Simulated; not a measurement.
Data sheet: Mo (DFT)

Mo:
Space group Im-3m (No. 229); a = 3.129 Å, b = 3.129 Å, c = 3.129 Å, α = 90.00°, β = 90.00°, γ = 90.00°

```
atom  site  symmetry       x       y       z
----  ----  --------  ------  ------  ------
Mo      2a      m-3m  0.0000  0.0000  0.0000
```
(The calculation used a cell of 1 atom; values per cell refer to that cell.)

Space group Im-3m (No. 229), bcc (W type); conventional cell a = 3.1295 Å, b = 3.1295 Å, c = 3.1295 Å, α = 90.00°, β = 90.00°, γ = 90.00°.

Method: plane-wave PAW PBEsol. The cell and atoms are relaxed at this level. Other levels are named where they apply.

### Cell and energy

| Property | Result |
|---|---|
| Volume per atom | 15.32 Å³ |
| Density | 10.40 g/cm³ |

### Electronic structure

| Quantity | Value |
|---|---|
| Electronic character | metallic (no gap) |
| Density of states at the Fermi level | 0.59 states/eV per atom (mean over ±0.08 eV) |
| Gap with spin–orbit coupling | none (metallic) |

### Mechanics

| Item | Result |
|---|---|
| Bulk modulus (Birch–Murnaghan fit) | 2810 kbar |
| Pressure derivative B′ | 4.3 |
| Elastic constants (relaxed ions, GPa) | C11 = 496, C12 = 173, C44 = 107 |
| Mechanical stability | stable (all eigenvalues of C positive) |
| Hill bulk and shear moduli | 280 and 127 GPa |
| Young's modulus | 330 GPa |
| Poisson's ratio | 0.30 |
| Debye temperature from the elastic constants | 467 K |

Measured values beside these (the calculation is for a static lattice, so differences also hold thermal and zero-point effects unless the basis says static lattice):

| quantity | measured | PBEsol | basis and source |
|---|---|---|---|
| a (Å) | 3.141 | 3.129 | static lattice; 0 K; static lattice: zero-point anharmonic expansion removed; as given in Daniel Mejia-Rodriguez, S. B. Trickey, Physical review. B. (2018), arXiv:1807.09216 |
| B₀ (GPa) | 265 | 281 | static lattice; 0 K; zero-point energy and finite temperature contributions removed; as given in Vázquez-Parga, Fernández-Martínez, Viñes, J. Chem. Theory Comput. (2023), doi:10.1021/acs.jctc.3c00612 |
| C11 (GPa) | 478 | 496 | 0 K or low temperature; 0 K; as given in X. Gong, A. Dal Corso, The Journal of Chemical Physics (2024), arXiv:2406.16634 |
| C12 (GPa) | 160 | 173 | 0 K or low temperature; 0 K; as given in X. Gong, A. Dal Corso, The Journal of Chemical Physics (2024), arXiv:2406.16634 |
| C44 (GPa) | 112 | 107 | 0 K or low temperature; 0 K; as given in X. Gong, A. Dal Corso, The Journal of Chemical Physics (2024), arXiv:2406.16634 |

The cell was relaxed with PBEsol under the symmetry of its start. The run is not spin-polarised. As this level gives no gap, shear constants depend on the k-mesh and smearing (Fermi–Dirac, 0.1 eV here). Scalar-relativistic: spin–orbit coupling is off unless named, which matters more the heavier the elements.

Potentials: the earlier of the program's two PAW sets. The files were generated under PBE; for other functionals the program regenerates the frozen cores, and for LDA and PBEsol the local potential too.
